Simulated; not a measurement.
# C₂HSi (doublet): one geometry, many settings at a displaced geometry (v2)

What do other methods and options give for C₂HSi (doublet) at this geometry, and how long do they take?

The runs use an electronic-structure code, Gaussian basis; the settings change from run to run.

23 further runs of the same task are left out: 8 that didn't finish, 15 set aside as unsound or not needed. Runs told in other sessions of the task aren't counted.

## 1. The system

The geometry is a PBE0/def2-TZVP stationary point (not a proven minimum) with its atoms shifted at random (size 0.100 Å).

4 atoms, charge 0, spin multiplicity 2.

Atoms are counted from 1 here; the program's logs count them from 0.

Bond lengths: C1–C2 1.324 Å, C1–Si3 1.832 Å, C2–Si3 1.898 Å, C2–H4 1.039 Å. Angles: C2–C1–Si3 71.9°, C1–C2–Si3 66.6°, C1–C2–H4 141.4°, Si3–C2–H4 146.7°, C1–Si3–C2 41.5°.

Coordinates:

```xyz
4
C2HSi
C     0.08405   -0.80464    0.76400
C    -0.08083    0.48261    1.02682
Si   -0.00421    0.09517   -0.82953
H     0.07890    1.18538    1.77467
```

## 2. BCCD(T) on UHF/cc-pVDZ

Input file in.yaml:

```yaml
crystal:
  periodic: [false, false, false]
  atoms:
    - {symbol: C, position_ang: [0.084046, -0.804641, 0.764002]}
    - {symbol: C, position_ang: [-0.080828, 0.482610, 1.026817]}
    - {symbol: Si, position_ang: [-0.004208, 0.095175, -0.829529]}
    - {symbol: H, position_ang: [0.078901, 1.185383, 1.774673]}
basis:
  gaussian: {orbitals: cc-pVDZ}
magnetization: {spin_polarized: true, initial_magnetization: 1}
correlation: {method: bccd_t, electrons: outside_noble_gas}
accuracy: high
```

Launch:

```
> dft run in.yaml --threads 1 --pin off --events-out ev --progress --plain --max-ram 2393MiB
```

What it wrote:

```text
Functional definition: HF
  name "HF"
  cite "Fock, Z. Phys. 61, 126 (1930) doi:10.1007/BF01340294"
  parent pbe
  exchange = exact_x
  correlation = 0
1117 factors; integrals over basis functions are off by at most 3.4e-9 eV
mean field evaluation 1: about -9933.1430 eV, gradient 1.6e1 eV
mean field evaluation 2: about -9933.2658 eV, gradient 1.6e1 eV
mean field evaluation 4: about -9935.0363 eV, gradient 2.2e0 eV
mean field evaluation 8: about -9935.1310 eV, gradient 6.6e-1 eV
mean field evaluation 16: about -9935.1590 eV, gradient 2.2e-8 eV
mean field evaluation 32: about -9935.1128 eV, gradient 5.3e-1 eV
mean field evaluation 64: about -9932.7153 eV, gradient 1.9e0 eV
mean field evaluation 96: about -9926.4312 eV, gradient 2.1e1 eV
mean field evaluation 128: about -9932.2559 eV, gradient 4.9e-3 eV
mean field -9935.15903515 eV, -365.1103602492 hartree, gradient 7.1e-8 eV, S^2 0.785848; 5 other end points of the search recorded, 0 dependent functions left out
determinant -9935.15903515 eV, -365.1103602492 hartree, with singles and doubles -9944.29277071 eV, -365.4460188400 hartree
determinant -9932.73857526 eV, -365.0214099890 hartree, with singles and doubles -9942.14760599 eV, -365.3671854905 hartree
determinant -9932.25586260 eV, -365.0036706258 hartree, with singles and doubles -9941.58269173 eV, -365.3464252745 hartree
7 core orbitals not correlated: weight in the atoms' cores, before any rotation towards them, 1.000 or more for the frozen orbitals, at most 0.000 for the correlated occupied ones
reference -9935.15903515 eV, -365.1103602492 hartree; 7, 6 occupied and 37, 38 virtual orbitals, 1117 factors
second order -8.37629526 eV of doubles, -0.00000000 eV of singles
cycle   1  -9.10528769 eV  change    2.8e-2 eV  update   9.3e-3
cycle   2  -9.11401606 eV  change   -8.7e-3 eV  update   4.4e-3
cycle   3  -9.11231917 eV  change    1.7e-3 eV  update   3.3e-3
cycle   4  -9.10945650 eV  change    2.9e-3 eV  update   1.9e-3
cycle   5  -9.11097488 eV  change   -1.5e-3 eV  update   7.6e-4
cycle   6  -9.11104471 eV  change   -7.0e-5 eV  update   3.7e-4
cycle   7  -9.11108360 eV  change   -3.9e-5 eV  update   2.1e-4
cycle   8  -9.11101081 eV  change    7.3e-5 eV  update   1.1e-4
cycle   9  -9.11099491 eV  change    1.6e-5 eV  update   4.5e-5
cycle  10  -9.11099129 eV  change    3.6e-6 eV  update   2.1e-5
cycle  11  -9.11099637 eV  change   -5.1e-6 eV  update   1.1e-5
cycle  12  -9.11099555 eV  change    8.2e-7 eV  update   5.4e-6
cycle  13  -9.11099686 eV  change   -1.3e-6 eV  update   2.8e-6
cycle  14  -9.11099616 eV  change    7.0e-7 eV  update   1.6e-6
cycle  15  -9.11099626 eV  change   -1.0e-7 eV  update   9.9e-7
cycle  16  -9.11099625 eV  change    1.1e-8 eV  update   6.0e-7
cycle  17  -9.11099632 eV  change   -6.5e-8 eV  update   3.5e-7
cycle  18  -9.11099634 eV  change   -2.1e-8 eV  update   2.0e-7
cycle  19  -9.11099638 eV  change   -4.1e-8 eV  update   1.2e-7
cycle  20  -9.11099635 eV  change    3.0e-8 eV  update   7.7e-8
cycle  21  -9.11099636 eV  change   -1.1e-8 eV  update   5.4e-8
cycle  22  -9.11099634 eV  change    2.2e-8 eV  update   4.0e-8
cycle  23  -9.11099623 eV  change    1.1e-7 eV  update   1.1e-7
cycle  24  -9.11099623 eV  change    4.5e-9 eV  update   3.9e-8
cycle  25  -9.11099623 eV  change  -6.6e-10 eV  update   1.6e-8
cycle  26  -9.11099623 eV  change   4.4e-10 eV  update   8.2e-9
cycle  27  -9.11099623 eV  change  -6.2e-10 eV  update   4.1e-9
cycle  28  -9.11099623 eV  change   6.4e-10 eV  update   2.1e-9
cycle  29  -9.11099623 eV  change  -5.0e-11 eV  update   1.1e-9
perturbative correction -0.49710702 eV, -0.0182683459 hartree
Total energy: -9944.76713840 eV, -365.4634515309 hartree
```

Wall time 13 s (1 thread of Arm Neoverse V1, shared host); peak memory 0.28 GiB.

From the report: ⟨S²⟩ of the determinant 0.786 (pure doublet: 0.75); correlation -9.6081 eV; largest double amplitude 0.07.

## 3. MP2 on UHF/def2-SVP

in.yaml, as its differences from that of step 2:

```diff
@@ -8,5 +8,6 @@
 basis:
-  gaussian: {orbitals: cc-pVDZ}
+  gaussian: {orbitals: def2-SVP}
 magnetization: {spin_polarized: true, initial_magnetization: 1}
-correlation: {method: bccd_t, electrons: outside_noble_gas}
+correlation: {method: mp2, electrons: valence}
 accuracy: high
+scf: {lower_state_search: full}
```

The command is unchanged.

What it wrote:

```text
Functional definition: HF
  name "HF"
  cite "Fock, Z. Phys. 61, 126 (1930) doi:10.1007/BF01340294"
  parent pbe
  exchange = exact_x
  correlation = 0
1081 factors; integrals over basis functions are off by at most 3.9e-9 eV
mean field evaluation 1: about -9928.8748 eV, gradient 1.6e1 eV
mean field evaluation 2: about -9928.8842 eV, gradient 1.6e1 eV
mean field evaluation 4: about -9930.6956 eV, gradient 2.2e0 eV
mean field evaluation 8: about -9930.8230 eV, gradient 2.3e-1 eV
mean field evaluation 16: about -9930.8284 eV, gradient 1.9e-6 eV
mean field evaluation 32: about -9885.9405 eV, gradient 9.7e1 eV
mean field evaluation 64: about -9929.7506 eV, gradient 2.4e0 eV
mean field -9930.82838536 eV, -364.9512118049 hartree, gradient 1.8e-8 eV, S^2 0.788006; 6 other end points of the search recorded, 0 dependent functions left out
7 core orbitals not correlated: weight in the atoms' cores, before any rotation towards them, 1.000 or more for the frozen orbitals, at most 0.000 for the correlated occupied ones
reference -9930.82838536 eV, -364.9512118049 hartree; 7, 6 occupied and 37, 38 virtual orbitals, 1081 factors
second order -8.34911606 eV of doubles, -0.00000000 eV of singles
Total energy: -9939.17750143 eV, -365.2580361610 hartree
```

Run time: 1.5 s. Hardware: 1 thread of Arm Neoverse V1, shared host.

From the report: ⟨S²⟩ of the determinant 0.788 (pure doublet: 0.75).

## 4. MP2 on ROHF/cc-pVDZ

in.yaml, as its differences from that of step 3:

```diff
@@ -8,6 +8,5 @@
 basis:
-  gaussian: {orbitals: def2-SVP}
-magnetization: {spin_polarized: true, initial_magnetization: 1}
-correlation: {method: mp2, electrons: valence}
+  gaussian: {orbitals: cc-pVDZ}
+magnetization: {spin_polarized: false, initial_magnetization: 1}
+correlation: {method: mp2, electrons: outside_noble_gas}
 accuracy: high
-scf: {lower_state_search: full}
```

The command is unchanged.

What it wrote:

```text
Functional definition: HF
  name "HF"
  cite "Fock, Z. Phys. 61, 126 (1930) doi:10.1007/BF01340294"
  parent pbe
  exchange = exact_x
  correlation = 0
1117 factors; integrals over basis functions are off by at most 3.4e-9 eV
mean field evaluation 1: about -9933.1597 eV, gradient 2.1e1 eV
mean field evaluation 2: about -9933.2817 eV, gradient 2.1e1 eV
mean field evaluation 4: about -9934.8890 eV, gradient 3.1e0 eV
mean field evaluation 8: about -9934.9690 eV, gradient 6.4e-1 eV
mean field evaluation 16: about -9934.9902 eV, gradient 1.1e-8 eV
mean field evaluation 32: about -9928.4057 eV, gradient 7.5e0 eV
mean field -9934.99021392 eV, -365.1041561834 hartree, gradient 1.8e-8 eV, S^2 0.750000; 4 other end points of the search recorded, 0 dependent functions left out
mean field evaluation 64: about -9934.9161 eV, gradient 1.5e0 eV
7 core orbitals not correlated: weight in the atoms' cores, before any rotation towards them, 1.000 or more for the frozen orbitals, at most 0.000 for the correlated occupied ones
reference -9934.99021392 eV, -365.1041561834 hartree; 7, 6 occupied and 37, 38 virtual orbitals, 1117 factors
second order -8.52678553 eV of doubles, -0.09146661 eV of singles
Total energy: -9943.60846607 eV, -365.4208711080 hartree
```

Wall time 1.5 s (1 thread of Arm Neoverse V1, shared host).

## 5. BCCD(T) on ROHF/cc-pVDZ

in.yaml, as its differences from that of step 4:

```diff
@@ -10,3 +10,4 @@
 magnetization: {spin_polarized: false, initial_magnetization: 1}
-correlation: {method: mp2, electrons: outside_noble_gas}
-accuracy: high
+hamiltonian: {pseudopotentials: {relativity: none}}
+correlation: {method: bccd_t, electrons: outside_noble_gas}
+output: {forces: true}
```

The command is unchanged.

What it wrote:

```text
Functional definition: HF
  name "HF"
  cite "Fock, Z. Phys. 61, 126 (1930) doi:10.1007/BF01340294"
  parent pbe
  exchange = exact_x
  correlation = 0
493 factors; integrals over basis functions are off by at most 1.0e-3 eV
mean field evaluation 1: about -9933.2630 eV, gradient 2.1e1 eV
mean field evaluation 2: about -9933.2682 eV, gradient 2.1e1 eV
mean field evaluation 4: about -9934.8905 eV, gradient 3.1e0 eV
mean field evaluation 8: about -9934.9895 eV, gradient 1.7e-1 eV
mean field evaluation 16: about -9934.8852 eV, gradient 3.1e0 eV
mean field evaluation 32: about -9934.4484 eV, gradient 6.7e0 eV
mean field evaluation 64: about -9932.0834 eV, gradient 9.8e-1 eV
mean field evaluation 96: about -9925.0122 eV, gradient 1.4e1 eV
mean field evaluation 128: about -9932.5721 eV, gradient 7.7e-2 eV
mean field evaluation 160: about -9930.3457 eV, gradient 1.3e1 eV
mean field -9934.99015813 eV, -365.1041541331 hartree, gradient 2.8e-6 eV, S^2 0.750000; 6 other end points of the search recorded, 0 dependent functions left out
mean field evaluation 192: about -9935.1543 eV, gradient 2.1e-1 eV
determinant -9934.99015813 eV, -365.1041541331 hartree, with singles and doubles -9944.28532105 eV, -365.4457450699 hartree
determinant -9932.57202813 eV, -365.0152894948 hartree, with singles and doubles -9942.18278519 eV, -365.3684783023 hartree
determinant -9932.05394217 eV, -364.9962501867 hartree, with singles and doubles -9941.55031608 eV, -365.3452354912 hartree
7 core orbitals not correlated: weight in the atoms' cores, before any rotation towards them, 1.000 or more for the frozen orbitals, at most 0.000 for the correlated occupied ones
reference -9934.99015813 eV, -365.1041541331 hartree; 7, 6 occupied and 37, 38 virtual orbitals, 493 factors
second order -8.52675267 eV of doubles, -0.09146629 eV of singles
cycle   1  -9.27494016 eV  change    2.0e-2 eV  update   9.7e-3
cycle   2  -9.28231069 eV  change   -7.4e-3 eV  update   4.2e-3
cycle   3  -9.28131325 eV  change    1.0e-3 eV  update   2.7e-3
cycle   4  -9.27824652 eV  change    3.1e-3 eV  update   1.6e-3
cycle   5  -9.27961895 eV  change   -1.4e-3 eV  update   6.8e-4
cycle   6  -9.27965517 eV  change   -3.6e-5 eV  update   2.9e-4
cycle   7  -9.27967365 eV  change   -1.8e-5 eV  update   1.5e-4
cycle   8  -9.27965911 eV  change    1.5e-5 eV  update   9.2e-5
cycle   9  -9.27964575 eV  change    1.3e-5 eV  update   5.0e-5
cycle  10  -9.27963451 eV  change    1.1e-5 eV  update   2.6e-5
cycle  11  -9.27964273 eV  change   -8.2e-6 eV  update   1.4e-5
cycle  12  -9.27963750 eV  change    5.2e-6 eV  update   6.7e-6
cycle  13  -9.27964011 eV  change   -2.6e-6 eV  update   3.1e-6
cycle  14  -9.27963948 eV  change    6.4e-7 eV  update   1.7e-6
cycle  15  -9.27963976 eV  change   -2.8e-7 eV  update   9.4e-7
perturbative correction -0.49712631 eV, -0.0182690548 hartree
the calculation of the forces begins
Total energy: -9944.76692420 eV, -365.4634436591 hartree
Atom 0 at     0.084046    -0.804641     0.764002 Å, force    -0.095347    -1.229733     0.647562 eV/Å
Atom 1 at    -0.080828     0.482610     1.026817 Å, force     0.367043    -1.063912    -1.117643 eV/Å
Atom 2 at    -0.004208     0.095175    -0.829529 Å, force    -0.177374     0.462535    -1.226546 eV/Å
Atom 3 at     0.078901     1.185383     1.774673 Å, force    -0.094322     1.831111     1.696628 eV/Å
Dipole moment:     0.015381     0.292925     0.024062 e Å
```

Wall time 10 s (1 thread of Arm Neoverse V1, shared host).

From the report: correlation -9.7768 eV; largest double amplitude 0.07.

## 6. CCSD/cc-pVDZ

Input file in.yaml:

```yaml
crystal:
  periodic: [false, false, false]
  atoms:
    - {symbol: C, position_ang: [0.084046, -0.804641, 0.764002]}
    - {symbol: C, position_ang: [-0.080828, 0.482610, 1.026817]}
    - {symbol: Si, position_ang: [-0.004208, 0.095175, -0.829529]}
    - {symbol: H, position_ang: [0.078901, 1.185383, 1.774673]}
basis:
  gaussian: {orbitals: cc-pVDZ}
magnetization: {spin_polarized: true, initial_magnetization: 1}
hamiltonian: {xc: {name: B3LYP}, pseudopotentials: {relativity: scalar}}
correlation: {method: ccsd, electrons: valence}
scf: {omitted_lower_state_checks: [cluster_reference]}
output: {forces: true}
```

The command is unchanged.

What it wrote:

```text
Functional definition: B3LYP
  name "B3LYP"
  cite "Stephens, Devlin, Chabalowski & Frisch, J. Phys. Chem. 98, 11623 (1994) doi:10.1021/j100096a001"
  cite "Becke, Phys. Rev. A 38, 3098 (1988) doi:10.1103/PhysRevA.38.3098"
  cite "Lee, Yang & Parr, Phys. Rev. B 37, 785 (1988) doi:10.1103/PhysRevB.37.785"
  cite "Vosko, Wilk & Nusair, Can. J. Phys. 58, 1200 (1980) doi:10.1139/p80-159"
  parameter a0 = 0.2
  parameter ax = 0.72
  parameter ac = 0.81
  exchange = (1 - a0 - ax)*slater_x + ax*b88_x + a0*exact_x
  correlation = (1 - ac)*vwn_rpa_c + ac*lyp_c
these checks for a lower state are left out or cut short: cluster_reference
493 factors; integrals over basis functions are off by at most 1.0e-3 eV
mean field evaluation 1: about -9973.5408 eV, gradient 3.1e1 eV
mean field evaluation 2: about -9973.6817 eV, gradient 3.0e1 eV
mean field evaluation 4: about -9979.1808 eV, gradient 5.4e0 eV
mean field evaluation 8: about -9979.4294 eV, gradient 3.8e-1 eV
mean field evaluation 16: about -9979.4383 eV, gradient 2.0e-3 eV
mean field evaluation 32: about -9977.6594 eV, gradient 3.5e0 eV
mean field -9979.43834793 eV, -366.7375949801 hartree, gradient 6.7e-6 eV, S^2 0.755362; 1 other end points of the search recorded, 0 dependent functions left out
7 core orbitals not correlated: weight in the atoms' cores, before any rotation towards them, 1.000 or more for the frozen orbitals, at most 0.000 for the correlated occupied ones
reference -9950.23681823 eV, -365.6644585572 hartree; 7, 6 occupied and 37, 38 virtual orbitals, 493 factors
second order -8.96062724 eV of doubles, -0.27707567 eV of singles
cycle   1  -9.07583477 eV  change    1.5e-1 eV  update   9.3e-2
cycle   2  -9.41546526 eV  change   -3.4e-1 eV  update   3.0e-2
cycle   3  -9.49007345 eV  change   -7.5e-2 eV  update   1.3e-2
cycle   4  -9.49260856 eV  change   -2.5e-3 eV  update   4.3e-3
cycle   5  -9.49315904 eV  change   -5.5e-4 eV  update   2.1e-3
cycle   6  -9.49282999 eV  change    3.3e-4 eV  update   9.9e-4
cycle   7  -9.49293121 eV  change   -1.0e-4 eV  update   4.5e-4
cycle   8  -9.49298386 eV  change   -5.3e-5 eV  update   2.4e-4
cycle   9  -9.49291842 eV  change    6.5e-5 eV  update   1.3e-4
cycle  10  -9.49291398 eV  change    4.4e-6 eV  update   6.2e-5
cycle  11  -9.49292647 eV  change   -1.2e-5 eV  update   2.9e-5
cycle  12  -9.49291834 eV  change    8.1e-6 eV  update   1.2e-5
cycle  13  -9.49292091 eV  change   -2.6e-6 eV  update   4.4e-6
cycle  14  -9.49291626 eV  change    4.7e-6 eV  update   1.9e-6
cycle  15  -9.49291625 eV  change    8.1e-9 eV  update   8.8e-7
the calculation of the forces begins
Total energy: -9959.72973448 eV, -366.0133167950 hartree
Relativity: scalar
Atom 0 at     0.084046    -0.804641     0.764002 Å, force    -0.157074    -0.740735     0.625075 eV/Å
Atom 1 at    -0.080828     0.482610     1.026817 Å, force     0.456251    -1.452781    -1.357048 eV/Å
Atom 2 at    -0.004208     0.095175    -0.829529 Å, force    -0.183876     0.431201    -0.919449 eV/Å
Atom 3 at     0.078901     1.185383     1.774673 Å, force    -0.115301     1.762315     1.651423 eV/Å
Dipole moment:     0.017063     0.297557     0.001539 e Å
Checks for a lower state left out: cluster_reference
```

Run time: 8 s. Hardware: 1 thread of Arm Neoverse V1, shared host.

From the report: ⟨S²⟩ of the determinant 0.755 (pure doublet: 0.75); correlation -9.4929 eV; T1 0.011; largest double amplitude 0.07. The orbitals are Kohn-Sham ones, so correlation energy and T1 don't compare with those on Hartree-Fock orbitals.

## 7. CCSD/cc-pVDZ

Input file in.yaml:

```yaml
crystal:
  periodic: [false, false, false]
  atoms:
    - {symbol: C, position_ang: [0.084046, -0.804641, 0.764002]}
    - {symbol: C, position_ang: [-0.080828, 0.482610, 1.026817]}
    - {symbol: Si, position_ang: [-0.004208, 0.095175, -0.829529]}
    - {symbol: H, position_ang: [0.078901, 1.185383, 1.774673]}
basis:
  gaussian: {orbitals: cc-pVDZ}
magnetization: {spin_polarized: false, initial_magnetization: 1}
hamiltonian: {xc: {name: PBE0}}
correlation: {method: ccsd, electrons: all}
```

Same command.

What it wrote:

```text
Functional definition: PBE0
  name "PBE0"
  cite "Adamo & Barone, J. Chem. Phys. 110, 6158 (1999) doi:10.1063/1.478522"
  cite "Perdew, Burke & Ernzerhof, Phys. Rev. Lett. 77, 3865 (1996) doi:10.1103/PhysRevLett.77.3865"
  parent pbe
  parameter a = 0.25
  parameter kappa = 0.804
  parameter beta = 0.06672455060314922
  exchange = (1 - a)*pbe_x(kappa = kappa, mu = beta*pi^2/3) + a*exact_x
  correlation = pbe_c(beta = beta)
493 factors; integrals over basis functions are off by at most 1.0e-3 eV
mean field evaluation 1: about -9952.6222 eV, gradient 3.8e1 eV
mean field evaluation 2: about -9952.7881 eV, gradient 3.8e1 eV
mean field evaluation 4: about -9957.1726 eV, gradient 8.2e0 eV
mean field evaluation 8: about -9957.4618 eV, gradient 3.7e-1 eV
mean field evaluation 16: about -9957.4708 eV, gradient 4.3e-4 eV
mean field -9957.47083323 eV, -365.9303037049 hartree, gradient 5.0e-6 eV, S^2 0.750000; 1 other end points of the search recorded, 0 dependent functions left out
mean field evaluation 32: about -9935.0381 eV, gradient 2.2e0 eV
reference -9934.66078392 eV, -365.0920498543 hartree; 14, 13 occupied and 37, 38 virtual orbitals, 493 factors
second order -9.31033031 eV of doubles, -0.34007079 eV of singles
cycle   1  -9.45807542 eV  change    1.9e-1 eV  update   9.3e-2
cycle   2  -9.80164914 eV  change   -3.4e-1 eV  update   3.0e-2
cycle   3  -9.87879347 eV  change   -7.7e-2 eV  update   1.3e-2
cycle   4  -9.88093624 eV  change   -2.1e-3 eV  update   4.4e-3
cycle   5  -9.88180790 eV  change   -8.7e-4 eV  update   2.2e-3
cycle   6  -9.88157103 eV  change    2.4e-4 eV  update   9.5e-4
cycle   7  -9.88162078 eV  change   -5.0e-5 eV  update   3.8e-4
cycle   8  -9.88168099 eV  change   -6.0e-5 eV  update   1.9e-4
cycle   9  -9.88163999 eV  change    4.1e-5 eV  update   1.1e-4
cycle  10  -9.88162024 eV  change    2.0e-5 eV  update   5.9e-5
cycle  11  -9.88163987 eV  change   -2.0e-5 eV  update   2.9e-5
Total energy: -9944.54242379 eV, -365.4551934214 hartree
```

It took 6 s on 1 thread of Arm Neoverse V1, shared host.

From the report: correlation -9.8816 eV; T1 0.011; largest double amplitude 0.07. The orbitals are Kohn-Sham ones, so correlation energy and T1 don't compare with those on Hartree-Fock orbitals.

## 8. All runs side by side


```tsv
level	correlated	functions	energy (eV)	from UCCSDT(Q) (meV)	time
BCCD(T) on UHF/cc-pVDZ	outside noble gas	51	-9944.7671	62.3	13 s
MP2 on UHF/def2-SVP	valence	51	-9939.1775		1.5 s
MP2 on ROHF/cc-pVDZ	outside noble gas	51	-9943.6085	1221.0	1.5 s
BCCD(T) on ROHF/cc-pVDZ	outside noble gas	51	-9944.7669		10 s
CCSD/cc-pVDZ (on B3LYP orbitals, relativity set)	valence	51	-9959.7297		8 s
CCSD/cc-pVDZ (on PBE0 orbitals)	all	51	-9944.5424		6 s
```

## 9. Results

```
quantity                         value
    runs                             6
quickest    MP2 on UHF/def2-SVP, 1.5 s
 slowest  BCCD(T) on UHF/cc-pVDZ, 13 s
```

In words: Total energies in different bases, with other cores or another treatment of relativity can't be set against each other. BCCD(T) on UHF/cc-pVDZ took 8 times as long as MP2 on UHF/def2-SVP; the jobs differ in more than the method. Among the correlated runs with a miss given, it spans +62 to +1221 meV.
